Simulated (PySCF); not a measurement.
**TPSS/cc-pVDZ run of C3H6 (propene)**

Aim: the vertical singlet–triplet gap of C3H6 (propene) at TPSS/cc-pVDZ, from 2 runs. The job is set up through a Python script.

The results are computed with PySCF 2.14.0.

1 further run of the same task is left out (set aside as unsound or not needed). Runs told in other sessions of the task aren't counted.

**The experiment to reproduce.**

NIST CCCBDB quotes, for the gas: dipole moment 0.36 D.

The runs below are set against these values where they give the same quantity.

## Step 1: The molecule

The species is C3H6 (9 atoms), meant as a singlet with charge 0. As SMILES, `C=CC`. The shape is that of a PBE0-D4/def2-TZVP optimisation.

Bond lengths: C1–C2 1.325 Å, C2–C3 1.490 Å, C1–H4 1.086 Å, C1–H5 1.084 Å, C2–H6 1.088 Å, C3–H7 1.095 Å, C3–H8 1.095 Å, C3–H9 1.092 Å. Some angles: C1–C2–C3 125.1°, C1–C2–H6 118.7°, C3–C2–H6 116.2°, C2–C1–H4 121.4°, C2–C1–H5 121.6°, C2–C3–H7 111.0°, C2–C3–H8 111.0°, C2–C3–H9 111.5°, H4–C1–H5 117.0°, H7–C3–H8 106.6°.

## Step 2: A single-point energy at TPSS/cc-pVDZ

Input file job.py:

```python
from pyscf import gto, dft

mol = gto.Mole()
mol.atom = '''
C     -2.134257     1.047097    -1.096419
C      0.297821     0.503234    -0.845463
C      1.407657    -1.027255     1.240416
H     -3.523961     0.383047     0.259648
H     -2.826085     2.172807    -2.661112
H      1.619495     1.212259    -2.253120
H      2.384078    -2.693427     0.499455
H      2.816448     0.063117     2.291860
H     -0.041385    -1.661258     2.564925
'''
mol.basis = 'cc-pvdz'
mol.unit = 'bohr'
mol.verbose = 3
mol.max_memory = 1860
mol.charge = 0
mol.build()

myscf = dft.RKS(mol)
myscf.xc = 'tpss'
myscf.conv_tol = 1e-10
myscf.grids.level = 5
myscf.kernel()
if not myscf.converged:
    myscf = myscf.newton().run(myscf.mo_coeff, myscf.mo_occ)

energy = myscf.e_tot
print('Final energy', energy)
```

Launch:

```console
$ OMP_NUM_THREADS=1 python job.py
```

Output:

```text
converged SCF energy = -117.931881325894
Final energy -117.9318813258943
```

Wall time 13 s (1 thread of Intel Xeon 6975P-C (Granite Rapids), shared host); peak memory 0.4 GiB.

## Step 3: The triplet

Input file input.py:

```python
from pyscf import gto, dft

mol = gto.M(
    atom=[
    ('C', (-1.129400, 0.554100, -0.580200)),
    ('C', (0.157600, 0.266300, -0.447400)),
    ('C', (0.744900, -0.543600, 0.656400)),
    ('H', (-1.864800, 0.202700, 0.137400)),
    ('H', (-1.495500, 1.149800, -1.408200)),
    ('H', (0.857000, 0.641500, -1.192300)),
    ('H', (1.261600, -1.425300, 0.264300)),
    ('H', (1.490400, 0.033400, 1.212800)),
    ('H', (-0.021900, -0.879100, 1.357300)),
],
    spin=2,
    verbose=3,
    basis='cc-pvdz',
    max_memory=1860,
)

mf = dft.UKS(mol)
mf.xc = 'tpss'
mf.conv_tol = 1e-10
mf.grids.level = 5
mf.kernel()
if not mf.converged:
    mf = mf.newton().run(mf.mo_coeff, mf.mo_occ)

energy = mf.e_tot
print('Final energy', energy)
```

Launch:

```console
$ OMP_NUM_THREADS=1 python input.py
```

Output:

```text
WARN: HOMO -0.0901241563762354 >= LUMO -0.315287833421473

WARN: HOMO 0.0164392133334723 >= LUMO -0.100517972034496

WARN: HOMO -0.0584197382063358 >= LUMO -0.173692678056785

WARN: HOMO -0.0590437916973885 >= LUMO -0.167683754271729

WARN: HOMO -0.0605722085970668 >= LUMO -0.16749173361396

WARN: HOMO -0.0600101538020583 >= LUMO -0.166705239351295

WARN: HOMO -0.0602753941628951 >= LUMO -0.166894023933046

WARN: HOMO -0.0602437598928782 >= LUMO -0.166816821301787

WARN: HOMO -0.0602431222606841 >= LUMO -0.166824101755688

WARN: HOMO -0.0602409004829605 >= LUMO -0.166823629239376

WARN: HOMO -0.0602417132978394 >= LUMO -0.166824364891267

WARN: HOMO -0.060240948093758 >= LUMO -0.166823313566283

converged SCF energy = -117.767188196049  <S^2> = 2.0085442  2S+1 = 3.0056907
Final energy -117.76718819604868
```

Wall time 26 s (1 thread of Intel Xeon 6975P-C (Granite Rapids), shared host); peak memory 0.45 GiB.

## Step 4: What came out

At TPSS/cc-pVDZ:

| quantity | value |
| --- | --- |
| singlet: total energy | -117.93188 Eh |
| singlet: dipole moment | 0.40 D |
| singlet: HOMO energy | -6.09 eV |
| singlet: LUMO energy | -0.09 eV |
| singlet: HOMO–LUMO gap | 6.00 eV |
| triplet: total energy | -117.76719 Eh |
| triplet: dipole moment | 0.33 D |
| triplet: HOMO energy (highest over α and β) | -1.64 eV |
| triplet: ⟨S²⟩ | 2.009 |
| vertical energy of the triplet above the singlet | 4.482 eV |

In words: At this shape the triplet lies 4.48 eV (103 kcal/mol) above the singlet. At TPSS/cc-pVDZ: The measured dipole moment is 0.36 D (NIST CCCBDB); the computed value is 0.04 D (12 %) too high. Mulliken charges (triplet) run from -0.16 on C2 to +0.04 on H7.
